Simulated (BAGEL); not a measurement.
# NOF (nitrosyl fluoride): HF/3-21G (density fitting with cc-pvqz-jkfit)

Aim: the vertical ionisation energy of NOF (nitrosyl fluoride) at HF/3-21G (density fitting with cc-pvqz-jkfit), from 2 runs. 

Program for the calculation: BAGEL 1.2.2.

4 further runs of the same task are left out: 1 that didn't finish, 3 set aside as unsound or not needed. Runs told in other sessions of the task aren't counted.

**What was measured.**

From NIST CCCBDB; in doubt, as an older value, an estimate or one at odds with other calculations, for the gas: dipole moment 1.81 D.

How close the calculation comes is told below.

**1. The structure to begin with**

NOF: 3 atoms, total charge 0, spin state singlet. SMILES: `O=NF`. The shape is that of a PBE0-D4/def2-TZVP optimisation.

Bond lengths: O1–N2 1.127 Å, N2–F3 1.483 Å. Angles: O1–N2–F3 110.4°.

**2. A single-point energy at HF/3-21G (density fitting with cc-pvqz-jkfit)**

input.json

```json
{ "bagel" : [

{
  "title" : "molecule",
  "basis" : "3-21g",
  "df_basis" : "cc-pvqz-jkfit",
  "angstrom" : "true",
  "geometry" : [
    { "atom" : "O", "xyz" : [    0.868350,    0.242970,    0.504740 ] },
    { "atom" : "N", "xyz" : [    0.148930,   -0.482540,    0.029910 ] },
    { "atom" : "F", "xyz" : [   -1.017290,    0.239580,   -0.534650 ] }
  ]
},
{ "title" : "hf" },
{ "title" : "print", "file" : "orbitals.molden", "orbitals" : "true" }

]}
```

Launch:

```
$ BAGEL_NUM_THREADS=1 BAGEL input.json > input.out
```

The log of the run:

```text
* using 1 threads per process

  ===============================================================
  ===============================================================

  *** Geometry ***

  { "atom" : "O", "xyz" : [      1.640944,      0.459147,      0.953820 ] },
  { "atom" : "N", "xyz" : [      0.281437,     -0.911868,      0.056522 ] },
  { "atom" : "F", "xyz" : [     -1.922399,      0.452741,     -1.010342 ] },

  Number of auxiliary basis functions:      318

  Since a DF basis is specified, we compute 2- and 3-index integrals:
    o Being stored without compression. Storage requirement is 0.002 GB

  Number of basis functions:       27
  Number of electrons      :       24

    * METHOD: MOLECULE                             0.06

  *** RHF ***

  === Nuclear Repulsion ===
    66.4729216950

      * DIIS with orbital gradients will be used.

  === RHF iteration (3-21g) ===
      0       -227.19924798          0.04667302           0.01
      1       -227.26040488          0.03883382           0.01
      2       -227.32973989          0.00332790           0.01
      3       -227.33228226          0.00182562           0.01
      4       -227.33291068          0.00100062           0.01
      5       -227.33314758          0.00025637           0.01
      6       -227.33315919          0.00007462           0.01
      7       -227.33316020          0.00002737           0.01
      8       -227.33316033          0.00000805           0.01
      9       -227.33316033          0.00000323           0.01
     10       -227.33316034          0.00000167           0.01
     11       -227.33316034          0.00000072           0.01
     12       -227.33316034          0.00000030           0.01
     13       -227.33316034          0.00000014           0.01
     14       -227.33316034          0.00000006           0.01
     15       -227.33316034          0.00000002           0.01
     16       -227.33316034          0.00000001           0.01
    * SCF iteration converged.

    * Permanent dipole moment:
           (   -0.375924,     0.257100,    -0.179353) a.u.

    * METHOD: HF                                   0.13

    * METHOD: PRINT                                0.00

  ===============================================================
```

Run time: 0.32 s. Hardware: 1 thread of Arm Neoverse V1, shared host.

**3. The doublet cation, same level**

input.json

```json
{ "bagel": [

{
  "title": "molecule",
  "basis": "3-21g",
  "df_basis": "cc-pvqz-jkfit",
  "angstrom": "true",
  "geometry": [
    { "atom": "O", "xyz": [       0.868350,       0.242970,       0.504740 ] },
    { "atom": "N", "xyz": [       0.148930,      -0.482540,       0.029910 ] },
    { "atom": "F", "xyz": [      -1.017290,       0.239580,      -0.534650 ] }
  ]
},

{ "title": "uhf", "charge": 1, "nopen": 1 },

{ "title": "print", "file": "orbitals.molden", "orbitals": "true" }

]}
```

Launch:

```
$ BAGEL_NUM_THREADS=1 BAGEL input.json > input.out
```

The log of the run:

```text
* using 1 threads per process

  ===============================================================
  ===============================================================

  *** Geometry ***

  { "atom" : "O", "xyz" : [      1.640944,      0.459147,      0.953820 ] },
  { "atom" : "N", "xyz" : [      0.281437,     -0.911868,      0.056522 ] },
  { "atom" : "F", "xyz" : [     -1.922399,      0.452741,     -1.010342 ] },

  Number of auxiliary basis functions:      318

  Since a DF basis is specified, we compute 2- and 3-index integrals:
    o Being stored without compression. Storage requirement is 0.002 GB

  Number of basis functions:       27
  Number of electrons      :       24

    * METHOD: MOLECULE                             0.06

  *** Open-shell HF ***

  === Nuclear Repulsion ===
    66.4729216950

      * DIIS with orbital gradients will be used.

  === UHF iteration (3-21g) ===
      0       -226.65259781          0.10651822           0.01
      1       -226.73694892          0.10896269           0.01
      2       -226.77932818          0.09537483           0.01
      3       -226.88488136          0.01242152           0.01
      4       -226.89067046          0.00550622           0.01
      5       -226.89637357          0.00344330           0.01
      6       -226.89937715          0.00212809           0.01
      7       -226.90084259          0.00143701           0.01
      8       -226.90192751          0.00092176           0.01
      9       -226.90236602          0.00089272           0.01
     10       -226.90301605          0.00070269           0.01
     11       -226.90401542          0.00064553           0.01
     12       -226.90435682          0.00046230           0.01
     13       -226.90458939          0.00031647           0.01
     14       -226.90492135          0.00034284           0.01
     15       -226.90501138          0.00018624           0.01
     16       -226.90516914          0.00011318           0.01
     17       -226.90519598          0.00004848           0.01
     18       -226.90520002          0.00003037           0.01
     19       -226.90520016          0.00001178           0.01
     20       -226.90520019          0.00000478           0.01
     21       -226.90520019          0.00000300           0.01
     22       -226.90520020          0.00000196           0.01
     23       -226.90520021          0.00000171           0.01
     24       -226.90520022          0.00000125           0.01
     25       -226.90520022          0.00000097           0.01
     26       -226.90520022          0.00000086           0.01
     27       -226.90520022          0.00000075           0.01
     28       -226.90520022          0.00000062           0.01
     29       -226.90520022          0.00000048           0.01
     30       -226.90520022          0.00000035           0.01
     31       -226.90520022          0.00000014           0.01
     32       -226.90520022          0.00000004           0.01
     33       -226.90520022          0.00000002           0.01
     34       -226.90520022          0.00000002           0.01
     35       -226.90520022          0.00000001           0.01
    * SCF iteration converged.

    * S^2 (UHF) is 1.0457

    * Permanent dipole moment:
           (   -0.506969,     0.184959,    -0.259358) a.u.

    * METHOD: UHF                                  0.37

    * METHOD: PRINT                                0.00

  ===============================================================
```

Wall time 0.54 s (1 thread of Arm Neoverse V1, shared host).

**4. Results**

Level: HF/3-21G (density fitting with cc-pvqz-jkfit).

```
                                          quantity          value
                         singlet NOF: total energy  -227.33316 Eh
                        singlet NOF: dipole moment         1.24 D
                          singlet NOF: HOMO energy      -13.41 eV
                          singlet NOF: LUMO energy        1.83 eV
                        singlet NOF: HOMO–LUMO gap       15.24 eV
                      doublet cation: total energy  -226.90520 Eh
                              doublet cation: ⟨S²⟩          1.046
vertical ionisation energy (to the doublet cation)      11.645 eV
```

In words: Removing an electron at fixed nuclei costs 11.65 eV (1124 kJ/mol). The negative HOMO energy of the first species, 13.41 eV, lies 1.77 eV above that difference. At HF/3-21G: The measured dipole moment is 1.81 D (NIST CCCBDB; in doubt, as an older value, an estimate or one at odds with other calculations); the computed value is 0.57 D (31 %) too low. ⟨S²⟩ (doublet cation) is 1.05 where a pure doublet has 0.75: the reference is spin-contaminated.
